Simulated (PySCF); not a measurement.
# Cyclopropane, 1,1-dimethyl- (C5H10): electronic excitations at several levels of theory

Aim: compute the electronic excitations of Cyclopropane, 1,1-dimethyl- (C5H10) (`CC1(C)CC1`) at several levels, and see how far they spread and what each costs.

Computed with PySCF 2.14.0, with density-fitted response routines of our own, on a single molecule in the gas phase. Atoms are numbered from 0 throughout.

**Measured values to compare with.**

From NIST CCCBDB Release 22 (SRD 101), experimental dipoles, for the gas: dipole moment 0.142 D.

How close the calculation comes is told below.

## 1. Starting geometry

15 atoms, charge 0, multiplicity 1; geometry from: MMFF94s.

Bonds of the start (Å): C0–C1 1.51, C1–C2 1.51, C1–C3 1.51, C3–C4 1.50, C4–C1 1.51, C0–H5 1.09, C0–H6 1.10, C0–H7 1.09, C2–H8 1.10, C2–H9 1.09, C2–H10 1.09, C3–H11 1.08, C3–H12 1.08, C4–H13 1.08, C4–H14 1.08.

## 2. Geometry optimisation at PBE0-D3(BJ)/def2-SVP

Job settings and geometry (Å):

```
{"job": {"xc": "PBE0", "basis": "def2-SVP", "d3": "d3bj", "grid": 1, "kind": "geom"}, "charge": 0, "multiplicity": 1}
C     -1.332678    -0.798999     0.017549
C     -0.008280    -0.084511    -0.017876
C      1.160601    -0.957289    -0.389029
C      0.009005     1.357385    -0.473241
C      0.224835     1.029269     0.978052
H     -1.561560    -1.225486    -0.964586
H     -2.153748    -0.127595     0.291448
H     -1.306664    -1.612990     0.749404
H      2.102270    -0.397794    -0.402580
H      1.012542    -1.388907    -1.384345
H      1.267443    -1.776411     0.329644
H      0.859593     1.713733    -1.044091
H     -0.927780     1.827207    -0.752627
H      1.220898     1.164457     1.385406
H     -0.566475     1.277933     1.676872
```

On the command line:

```sh
$ OMP_NUM_THREADS=1 python probes_run.py task.json out
```

The driver reads the jobs from task.json and runs them one after another.

The log of the run:

```text
step   0  E = -196.15588992  max force = 0.013003
step   1  E = -196.15652088  max force = 0.001961
step   2  E = -196.15655209  max force = 0.000470
step   3  E = -196.15655540  max force = 0.000190
optimisation converged
```

It took 30 s on 1 thread, shared host.

Relaxation path:

```tsv
step	energy from step 0 (eV)	largest force component (eV/Å)
0	0.0000	0.6686
1	-0.0172	0.1008
2	-0.0180	0.0242
3	-0.0181	0.0098
```

Close pairs (by a distance rule), those that changed most:

```tsv
bond	before (Å)	after (Å)	change (Å)
C4–H13	1.085	1.094	+0.009
C3–H11	1.085	1.094	+0.009
C3–H12	1.085	1.094	+0.009
C4–H14	1.085	1.094	+0.009
C1–C3	1.512	1.503	-0.009
C1–C4	1.512	1.503	-0.009
C2–H9	1.095	1.102	+0.008
C0–H5	1.095	1.102	+0.008
```

The final coordinates are the input of the step that follows.

```tsv
at the end point	value
point group (found at 0.08 Å tolerance)	C2v
rotational constants (GHz, main isotopes)	6.181, 5.208, 3.819
dipole moment (D)	0.16
```

## 3. Ultraviolet spectrum: HF/def2-SVPD

Job settings and geometry (Å):

```
{"job": {"kind": "uv", "xc": "HF", "basis": "def2-SVPD", "ip": true}, "charge": 0, "multiplicity": 1}
C     -1.331051    -0.799297     0.035791
C     -0.006647    -0.075437    -0.013019
C      1.171244    -0.952400    -0.364922
C      0.001778     1.345525    -0.503757
C      0.217374     1.053156     0.954764
H     -1.572949    -1.247000    -0.942209
H     -2.152831    -0.118827     0.305566
H     -1.309874    -1.612041     0.780383
H      2.111176    -0.380110    -0.376247
H      1.042291    -1.406149    -1.361407
H      1.285804    -1.771700     0.363801
H      0.858890     1.682376    -1.094068
H     -0.949883     1.793201    -0.804581
H      1.222406     1.188956     1.364728
H     -0.586341     1.299659     1.654625
```

Level: TDDFT HF/def2-SVPD, vertical, gas phase, core orbitals frozen in the response.

The log of the run:

```text
final grid: 109760 points
cycle   1  E = -194.9473610788  dE =  1.031e+00  |g| = 3.757e-01  |ddm| = 5.643e+00
cycle   2  E = -194.9978376196  dE = -5.048e-02  |g| = 1.093e-01  |ddm| = 8.352e-01
cycle   3  E = -195.0016338495  dE = -3.796e-03  |g| = 4.648e-02  |ddm| = 4.581e-01
cycle   4  E = -195.0022587666  dE = -6.249e-04  |g| = 5.185e-03  |ddm| = 1.186e-01
cycle   5  E = -195.0022679749  dE = -9.208e-06  |g| = 1.372e-03  |ddm| = 2.547e-02
cycle   6  E = -195.0022687021  dE = -7.271e-07  |g| = 3.023e-04  |ddm| = 6.231e-03
cycle   7  E = -195.0022687529  dE = -5.083e-08  |g| = 8.648e-05  |ddm| = 1.883e-03
cycle   8  E = -195.0022687566  dE = -3.690e-09  |g| = 2.735e-05  |ddm| = 6.172e-04
cycle   9  E = -195.0022687569  dE = -3.137e-10  |g| = 3.801e-06  |ddm| = 1.680e-04
converged SCF energy = -195.0022687569

Static polarisability (au): isotropic 57.164, principal 54.705 56.272 60.515

Singlet excitations
state   eV       nm        f      main configurations
  1   8.8102    140.7   0.05839   H->L 0.88
  2   9.1292    135.8   0.02905   H-1->L 0.61, H->L+1 0.17, H-1->L+3 0.14
  3   9.5328    130.1   0.00216   H->L+1 0.73, H-1->L 0.12
  4   9.6769    128.1   0.00000   H->L+2 0.61, H->L+4 0.28
  5   9.6790    128.1   0.00985   H->L+3 0.77
  6   9.8766    125.5   0.15215   H-1->L+1 0.80
  7   9.9443    124.7   0.00066   H-1->L+4 0.45, H-1->L+2 0.39
  8  10.3164    120.2   0.00699   H-1->L+3 0.62, H-1->L+7 0.17, H-1->L 0.12
  9  10.3192    120.1   0.00000   H->L+4 0.50, H->L+2 0.28
 10  10.6630    116.3   0.07048   H->L+5 0.74

Triplet excitations (Tamm-Dancoff, eV): 8.5687 8.8556 8.9576 9.0061
Vertical ionisation energy (delta-SCF) = 9.0313 eV
```

It took 24 s on 1 thread, shared host.

Frontier orbitals and where they lie:

```tsv
orbital	eV	atoms
HOMO−3	-13.62	C4 22 %, C3 22 %, H13 9 %
HOMO−2	-13.06	C1 25 %, C0 22 %, C2 22 %
HOMO−1	-11.19	C4 30 %, C3 30 %, C1 14 %
HOMO	-10.63	C1 30 %, C3 18 %, C4 18 %
LUMO	2.71	C2 14 %, C0 14 %, C4 11 %
LUMO+1	3.42	C4 17 %, C3 17 %, H12 12 %
LUMO+2	3.56	C2 17 %, C0 17 %, H8 12 %
```

With each of the 10 states as a Gaussian band of 0.4 eV half-width at 1/e, the curve within the window shown has maxima at 139 nm (ε 3,100), 125 nm (ε 6,700) L/(mol cm). Beyond the last state computed it falls off for lack of states. The curve at chosen wavelengths:

```
 nm  ε (L/mol/cm)
113          1651
114          2257
116          3084
117          3198
119          3242
120          3480
122          4732
123          5560
125          6673
126          6666
128          5549
129          4705
131          3216
132          2761
134          2492
135          2590
137          2937
138          3073
140          3082
141          2932
143          2378
144          2026
146          1318
147          1008
149           532
150           368
```

Ground-state properties from the same run:

```tsv
property	computed	measured
dipole moment (D)	0.12	0.14
polarisability (Å³)	8.47	–
HOMO–LUMO gap (eV)	13.34	–
−ε(HOMO) (eV)	10.63	–
```

Measured: gas; NIST CCCBDB Release 22 (SRD 101), experimental dipoles.

## 4. TDDFT and polarisability: LDA/def2-SVPD

Settings changed since step 3:

```diff
@@ -1,2 +1,2 @@
-{"job": {"kind": "uv", "xc": "HF", "basis": "def2-SVPD", "ip": true}, "charge": 0, "multiplicity": 1}
+{"job": {"kind": "uv", "xc": "LDA", "basis": "def2-SVPD", "ip": true}, "charge": 0, "multiplicity": 1}
 C     -1.331051    -0.799297     0.035791
```

With the program's defaults for keys left out, this is: TDDFT LDA/def2-SVPD, vertical, gas phase, core orbitals frozen in the response.

The log of the run:

```text
coarse grid: 11632 points
cycle   1  E = -194.3746086192  dE =  2.396e-01  |g| = 6.007e-01  |ddm| = 8.115e+00
cycle   2  E = -194.1896653429  dE =  1.849e-01  |g| = 1.014e+00  |ddm| = 2.659e+00
cycle   3  E = -194.4779923937  dE = -2.883e-01  |g| = 8.969e-02  |ddm| = 1.848e+00
cycle   4  E = -194.4795907818  dE = -1.598e-03  |g| = 3.890e-02  |ddm| = 2.707e-01
cycle   5  E = -194.4799319595  dE = -3.412e-04  |g| = 6.831e-03  |ddm| = 6.697e-02
cycle   6  E = -194.4799400297  dE = -8.070e-06  |g| = 3.635e-03  |ddm| = 2.298e-02
cycle   7  E = -194.4799434234  dE = -3.394e-06  |g| = 2.552e-04  |ddm| = 7.339e-03
final grid: 109760 points
cycle   8  E = -194.5377373664  dE = -7.028e-05  |g| = 4.342e-03  |ddm| = 4.092e-01
cycle   9  E = -194.5377292200  dE =  8.146e-06  |g| = 6.996e-03  |ddm| = 2.103e-02
cycle  10  E = -194.5377424597  dE = -1.324e-05  |g| = 6.068e-04  |ddm| = 1.272e-02
cycle  11  E = -194.5377425352  dE = -7.554e-08  |g| = 2.898e-04  |ddm| = 2.429e-03
cycle  12  E = -194.5377425542  dE = -1.897e-08  |g| = 5.067e-05  |ddm| = 5.793e-04
cycle  13  E = -194.5377425547  dE = -5.612e-10  |g| = 2.035e-05  |ddm| = 2.065e-04
converged SCF energy = -194.5377425547

Static polarisability (au): isotropic 63.407, principal 59.807 63.009 67.405

Singlet excitations
state   eV       nm        f      main configurations
  1   6.5112    190.4   0.03271   H->L 1.00
  2   7.0781    175.2   0.02558   H-1->L 1.00
  3   7.3838    167.9   0.00000   H->L+1 1.00
  4   7.4868    165.6   0.00037   H->L+3 0.84, H->L+2 0.15
  5   7.4905    165.5   0.00130   H->L+2 0.83, H->L+3 0.15
  6   7.9448    156.1   0.00057   H-1->L+1 1.00
  7   8.0265    154.5   0.00000   H->L+4 1.00
  8   8.0806    153.4   0.06046   H-1->L+2 0.93
  9   8.0971    153.1   0.00349   H-1->L+3 0.98
 10   8.2513    150.3   0.04805   H->L+6 0.94

Triplet excitations (Tamm-Dancoff, eV): 6.4407 6.9862 7.3282 7.3417
Vertical ionisation energy (delta-SCF) = 9.5989 eV
```

Wall time 67 s (1 thread, shared host).

Key values: HOMO -6.46 eV, LUMO 0.03 eV; lowest singlet 6.51 eV.

## 5. Excited states and response: PBE/def2-SVPD

Settings changed since step 4:

```diff
@@ -1,2 +1,2 @@
-{"job": {"kind": "uv", "xc": "LDA", "basis": "def2-SVPD", "ip": true}, "charge": 0, "multiplicity": 1}
+{"job": {"kind": "uv", "xc": "PBE", "basis": "def2-SVPD", "ip": true}, "charge": 0, "multiplicity": 1}
 C     -1.331051    -0.799297     0.035791
```

Level: TDDFT PBE/def2-SVPD, vertical, gas phase, core orbitals frozen in the response.

The log of the run:

```text
coarse grid: 11632 points
cycle   1  E = -195.9825205605  dE =  2.390e-01  |g| = 5.578e-01  |ddm| = 7.843e+00
cycle   2  E = -195.8344083637  dE =  1.481e-01  |g| = 9.170e-01  |ddm| = 2.596e+00
cycle   3  E = -196.0734238516  dE = -2.390e-01  |g| = 8.227e-02  |ddm| = 1.715e+00
cycle   4  E = -196.0747880177  dE = -1.364e-03  |g| = 3.452e-02  |ddm| = 2.347e-01
cycle   5  E = -196.0750582037  dE = -2.702e-04  |g| = 6.095e-03  |ddm| = 6.224e-02
cycle   6  E = -196.0750644230  dE = -6.219e-06  |g| = 3.385e-03  |ddm| = 1.953e-02
cycle   7  E = -196.0750673787  dE = -2.956e-06  |g| = 1.793e-04  |ddm| = 7.077e-03
final grid: 109760 points
cycle   8  E = -196.1173133761  dE = -4.573e-05  |g| = 1.348e-02  |ddm| = 3.492e-01
cycle   9  E = -196.1172307532  dE =  8.262e-05  |g| = 2.194e-02  |ddm| = 6.497e-02
cycle  10  E = -196.1173625911  dE = -1.318e-04  |g| = 1.593e-03  |ddm| = 3.962e-02
cycle  11  E = -196.1173631800  dE = -5.889e-07  |g| = 3.869e-04  |ddm| = 4.011e-03
cycle  12  E = -196.1173632142  dE = -3.424e-08  |g| = 6.835e-05  |ddm| = 1.057e-03
cycle  13  E = -196.1173632151  dE = -9.065e-10  |g| = 3.507e-05  |ddm| = 2.201e-04
cycle  14  E = -196.1173632155  dE = -3.133e-10  |g| = 4.233e-06  |ddm| = 7.016e-05
converged SCF energy = -196.1173632155

Static polarisability (au): isotropic 62.488, principal 58.941 62.071 66.451

Singlet excitations
state   eV       nm        f      main configurations
  1   6.4992    190.8   0.03352   H->L 1.00
  2   7.0201    176.6   0.02507   H-1->L 0.99
  3   7.3546    168.6   0.00000   H->L+1 1.00
  4   7.4267    166.9   0.00305   H->L+2 0.99
  5   7.4441    166.6   0.00065   H->L+3 1.00
  6   7.8661    157.6   0.00154   H-1->L+1 1.00
  7   7.9796    155.4   0.06242   H-1->L+2 0.97
  8   7.9952    155.1   0.00332   H-1->L+3 0.99
  9   7.9987    155.0   0.00000   H->L+4 1.00
 10   8.2891    149.6   0.03188   H->L+6 0.97

Triplet excitations (Tamm-Dancoff, eV): 6.4077 6.9124 7.2662 7.2824
Vertical ionisation energy (delta-SCF) = 9.4713 eV
```

It took 1.8 min on 1 thread, shared host.

This run: HOMO -6.37 eV, LUMO 0.11 eV; lowest singlet 6.50 eV.

## 6. Excited states and response: B3LYP/def2-SVPD

Settings changed since step 5:

```diff
@@ -1,2 +1,2 @@
-{"job": {"kind": "uv", "xc": "PBE", "basis": "def2-SVPD", "ip": true}, "charge": 0, "multiplicity": 1}
+{"job": {"kind": "uv", "xc": "B3LYP", "basis": "def2-SVPD", "ip": true}, "charge": 0, "multiplicity": 1}
 C     -1.331051    -0.799297     0.035791
```

Method: TDDFT B3LYP/def2-SVPD, vertical, gas phase, core orbitals frozen in the response.

The log of the run:

```text
coarse grid: 11632 points
cycle   1  E = -196.3086491354  dE =  3.635e-01  |g| = 4.206e-01  |ddm| = 8.008e+00
cycle   2  E = -196.2826729483  dE =  2.598e-02  |g| = 5.280e-01  |ddm| = 1.781e+00
cycle   3  E = -196.3599619496  dE = -7.729e-02  |g| = 4.460e-02  |ddm| = 9.776e-01
cycle   4  E = -196.3602946569  dE = -3.327e-04  |g| = 2.442e-02  |ddm| = 1.400e-01
cycle   5  E = -196.3604331763  dE = -1.385e-04  |g| = 2.926e-03  |ddm| = 4.260e-02
cycle   6  E = -196.3604347508  dE = -1.574e-06  |g| = 1.313e-03  |ddm| = 1.024e-02
final grid: 109760 points
cycle   7  E = -196.4016938779  dE = -4.561e-05  |g| = 5.863e-03  |ddm| = 2.487e-01
cycle   8  E = -196.4016879604  dE =  5.918e-06  |g| = 7.553e-03  |ddm| = 2.846e-02
cycle   9  E = -196.4017032997  dE = -1.534e-05  |g| = 4.095e-04  |ddm| = 1.335e-02
cycle  10  E = -196.4017033326  dE = -3.290e-08  |g| = 1.853e-04  |ddm| = 1.424e-03
cycle  11  E = -196.4017033404  dE = -7.752e-09  |g| = 3.060e-05  |ddm| = 3.932e-04
cycle  12  E = -196.4017033406  dE = -1.722e-10  |g| = 1.427e-05  |ddm| = 1.131e-04
converged SCF energy = -196.4017033406

Static polarisability (au): isotropic 60.930, principal 57.753 60.338 64.697

Singlet excitations
state   eV       nm        f      main configurations
  1   7.0103    176.9   0.03749   H->L 0.99
  2   7.5287    164.7   0.02606   H-1->L 0.96
  3   7.8694    157.6   0.00000   H->L+2 0.96
  4   7.8882    157.2   0.00115   H->L+1 0.98
  5   7.9394    156.2   0.00008   H->L+3 0.99
  6   8.3583    148.3   0.00051   H-1->L+2 0.92
  7   8.3883    147.8   0.07229   H-1->L+1 0.97
  8   8.4760    146.3   0.00357   H-1->L+3 0.97
  9   8.5016    145.8   0.00000   H->L+4 0.96
 10   8.7937    141.0   0.03915   H->L+6 0.97

Triplet excitations (Tamm-Dancoff, eV): 6.9207 7.4114 7.7156 7.7918
Vertical ionisation energy (delta-SCF) = 9.6973 eV
```

It took 98 s on 1 thread, shared host.

This run: HOMO -7.43 eV, LUMO 0.49 eV; lowest singlet 7.01 eV.

## 7. TDDFT and polarisability: PBE0/def2-SVPD

Settings changed since step 6:

```diff
@@ -1,2 +1,2 @@
-{"job": {"kind": "uv", "xc": "B3LYP", "basis": "def2-SVPD", "ip": true}, "charge": 0, "multiplicity": 1}
+{"job": {"kind": "uv", "xc": "PBE0", "basis": "def2-SVPD", "ip": true}, "charge": 0, "multiplicity": 1}
 C     -1.331051    -0.799297     0.035791
```

Level: TDDFT PBE0/def2-SVPD, vertical, gas phase, core orbitals frozen in the response.

The log of the run:

```text
coarse grid: 11632 points
cycle   1  E = -196.0873313938  dE =  3.972e-01  |g| = 3.646e-01  |ddm| = 6.634e+00
cycle   2  E = -196.0785733679  dE =  8.758e-03  |g| = 4.184e-01  |ddm| = 1.468e+00
cycle   3  E = -196.1263852273  dE = -4.781e-02  |g| = 3.547e-02  |ddm| = 7.727e-01
cycle   4  E = -196.1265767623  dE = -1.915e-04  |g| = 2.113e-02  |ddm| = 1.109e-01
cycle   5  E = -196.1266806187  dE = -1.039e-04  |g| = 2.259e-03  |ddm| = 4.044e-02
cycle   6  E = -196.1266815886  dE = -9.699e-07  |g| = 9.535e-04  |ddm| = 8.230e-03
final grid: 109760 points
cycle   7  E = -196.1573507083  dE = -3.909e-05  |g| = 7.911e-03  |ddm| = 2.402e-01
cycle   8  E = -196.1573437838  dE =  6.925e-06  |g| = 9.468e-03  |ddm| = 3.971e-02
cycle   9  E = -196.1573678388  dE = -2.406e-05  |g| = 6.180e-04  |ddm| = 1.700e-02
cycle  10  E = -196.1573679207  dE = -8.187e-08  |g| = 1.953e-04  |ddm| = 1.786e-03
cycle  11  E = -196.1573679293  dE = -8.615e-09  |g| = 3.716e-05  |ddm| = 6.355e-04
cycle  12  E = -196.1573679296  dE = -2.636e-10  |g| = 1.724e-05  |ddm| = 1.447e-04
converged SCF energy = -196.1573679296

Static polarisability (au): isotropic 60.329, principal 57.110 59.810 64.066

Singlet excitations
state   eV       nm        f      main configurations
  1   7.2733    170.5   0.03934   H->L 0.99
  2   7.8089    158.8   0.02708   H-1->L 0.95
  3   8.1361    152.4   0.00000   H->L+2 0.94
  4   8.1409    152.3   0.00053   H->L+1 0.97
  5   8.2171    150.9   0.00001   H->L+3 0.98
  6   8.6359    143.6   0.00008   H-1->L+2 0.88, H-1->L+4 0.11
  7   8.6545    143.3   0.07565   H-1->L+1 0.96
  8   8.7641    141.5   0.00000   H->L+4 0.93
  9   8.7785    141.2   0.00335   H-1->L+3 0.96
 10   9.0478    137.0   0.04472   H->L+6 0.96

Triplet excitations (Tamm-Dancoff, eV): 7.1574 7.6703 7.9178 8.0241
Vertical ionisation energy (delta-SCF) = 9.6815 eV
```

Run time: 98 s. Hardware: 1 thread, shared host.

Key values: HOMO -7.63 eV, LUMO 0.79 eV; lowest singlet 7.27 eV.

## 8. Excited states and response: BHandHLYP/def2-SVPD

Settings changed since step 7:

```diff
@@ -1,2 +1,2 @@
-{"job": {"kind": "uv", "xc": "PBE0", "basis": "def2-SVPD", "ip": true}, "charge": 0, "multiplicity": 1}
+{"job": {"kind": "uv", "xc": "BHandHLYP", "basis": "def2-SVPD", "ip": true}, "charge": 0, "multiplicity": 1}
 C     -1.331051    -0.799297     0.035791
```

With the program's defaults for keys left out, this is: TDDFT BHandHLYP/def2-SVPD, vertical, gas phase, core orbitals frozen in the response.

The log of the run:

```text
coarse grid: 11632 points
cycle   1  E = -196.2098770299  dE =  5.904e-01  |g| = 2.832e-01  |ddm| = 6.649e+00
cycle   2  E = -196.2269252635  dE = -1.705e-02  |g| = 1.804e-01  |ddm| = 1.021e+00
cycle   3  E = -196.2353603449  dE = -8.435e-03  |g| = 4.115e-02  |ddm| = 4.386e-01
cycle   4  E = -196.2357850976  dE = -4.248e-04  |g| = 1.421e-02  |ddm| = 1.131e-01
cycle   5  E = -196.2358319379  dE = -4.684e-05  |g| = 1.492e-03  |ddm| = 2.758e-02
cycle   6  E = -196.2358324704  dE = -5.325e-07  |g| = 4.105e-04  |ddm| = 4.783e-03
final grid: 109760 points
cycle   7  E = -196.2635510113  dE = -2.170e-05  |g| = 2.736e-03  |ddm| = 1.357e-01
cycle   8  E = -196.2635516003  dE = -5.889e-07  |g| = 2.395e-03  |ddm| = 1.649e-02
cycle   9  E = -196.2635531145  dE = -1.514e-06  |g| = 1.834e-04  |ddm| = 4.586e-03
cycle  10  E = -196.2635531212  dE = -6.720e-09  |g| = 1.116e-04  |ddm| = 8.601e-04
cycle  11  E = -196.2635531242  dE = -2.972e-09  |g| = 1.047e-05  |ddm| = 2.583e-04
cycle  12  E = -196.2635531242  dE = -2.950e-11  |g| = 4.656e-06  |ddm| = 5.212e-05
converged SCF energy = -196.2635531242

Static polarisability (au): isotropic 58.967, principal 56.101 58.268 62.531

Singlet excitations
state   eV       nm        f      main configurations
  1   7.7668    159.6   0.04375   H->L 0.96
  2   8.2460    150.4   0.02686   H-1->L 0.83
  3   8.5881    144.4   0.00004   H->L+1 0.89
  4   8.6293    143.7   0.00000   H->L+2 0.82, H->L+4 0.15
  5   8.6905    142.7   0.00059   H->L+3 0.93
  6   9.0339    137.2   0.09323   H-1->L+1 0.93
  7   9.0521    137.0   0.00002   H-1->L+2 0.66, H-1->L+4 0.29
  8   9.2566    133.9   0.00378   H-1->L+3 0.87
  9   9.2822    133.6   0.00000   H->L+4 0.79, H->L+2 0.16
 10   9.5604    129.7   0.05250   H->L+6 0.90

Triplet excitations (Tamm-Dancoff, eV): 7.6460 8.0928 8.3293 8.5067
Vertical ionisation energy (delta-SCF) = 9.7376 eV
```

Wall time 92 s (1 thread, shared host).

This run: HOMO -8.82 eV, LUMO 1.24 eV; lowest singlet 7.77 eV.

## 9. TDDFT and polarisability: CAM-B3LYP/def2-SVPD

Settings changed since step 8:

```diff
@@ -1,2 +1,2 @@
-{"job": {"kind": "uv", "xc": "BHandHLYP", "basis": "def2-SVPD", "ip": true}, "charge": 0, "multiplicity": 1}
+{"job": {"kind": "uv", "xc": "CAM-B3LYP", "basis": "def2-SVPD", "ip": true}, "charge": 0, "multiplicity": 1}
 C     -1.331051    -0.799297     0.035791
```

With the program's defaults for keys left out, this is: TDDFT CAM-B3LYP/def2-SVPD, vertical, gas phase, core orbitals frozen in the response.

The log of the run:

```text
coarse grid: 11632 points
cycle   1  E = -196.2077398675  dE =  5.746e-01  |g| = 2.782e-01  |ddm| = 7.736e+00
cycle   2  E = -196.2186445788  dE = -1.090e-02  |g| = 2.190e-01  |ddm| = 1.007e+00
cycle   3  E = -196.2311459967  dE = -1.250e-02  |g| = 2.669e-02  |ddm| = 4.806e-01
cycle   4  E = -196.2313011156  dE = -1.551e-04  |g| = 1.428e-02  |ddm| = 8.638e-02
cycle   5  E = -196.2313480022  dE = -4.689e-05  |g| = 1.603e-03  |ddm| = 2.658e-02
cycle   6  E = -196.2313485927  dE = -5.906e-07  |g| = 3.923e-04  |ddm| = 5.279e-03
final grid: 109760 points
cycle   7  E = -196.2738880169  dE = -3.422e-05  |g| = 3.405e-03  |ddm| = 1.515e-01
cycle   8  E = -196.2738886981  dE = -6.812e-07  |g| = 3.147e-03  |ddm| = 2.075e-02
cycle   9  E = -196.2738912696  dE = -2.572e-06  |g| = 2.119e-04  |ddm| = 6.014e-03
cycle  10  E = -196.2738912774  dE = -7.777e-09  |g| = 1.502e-04  |ddm| = 1.080e-03
cycle  11  E = -196.2738912827  dE = -5.281e-09  |g| = 1.286e-05  |ddm| = 3.486e-04
cycle  12  E = -196.2738912827  dE = -4.536e-11  |g| = 5.847e-06  |ddm| = 6.595e-05
converged SCF energy = -196.2738912827

Static polarisability (au): isotropic 59.960, principal 56.993 59.347 63.540

Singlet excitations
state   eV       nm        f      main configurations
  1   7.5204    164.9   0.03958   H->L 0.96
  2   8.0221    154.6   0.02381   H-1->L 0.82, H->L+1 0.08
  3   8.3497    148.5   0.00032   H->L+1 0.88
  4   8.3851    147.9   0.00000   H->L+2 0.81, H->L+4 0.16
  5   8.4743    146.3   0.00055   H->L+3 0.93
  6   8.8273    140.5   0.08211   H-1->L+1 0.93
  7   8.8413    140.2   0.00002   H-1->L+2 0.67, H-1->L+4 0.29
  8   9.0513    137.0   0.00185   H-1->L+3 0.85
  9   9.0862    136.5   0.00000   H->L+4 0.78, H->L+2 0.16
 10   9.2837    133.6   0.05423   H->L+6 0.89

Triplet excitations (Tamm-Dancoff, eV): 7.4057 7.8711 8.1035 8.2685
Vertical ionisation energy (delta-SCF) = 9.8084 eV
```

Wall time 1.8 min (1 thread, shared host).

This run: HOMO -9.00 eV, LUMO 1.40 eV; lowest singlet 7.52 eV.

[end of part 1 of 2]
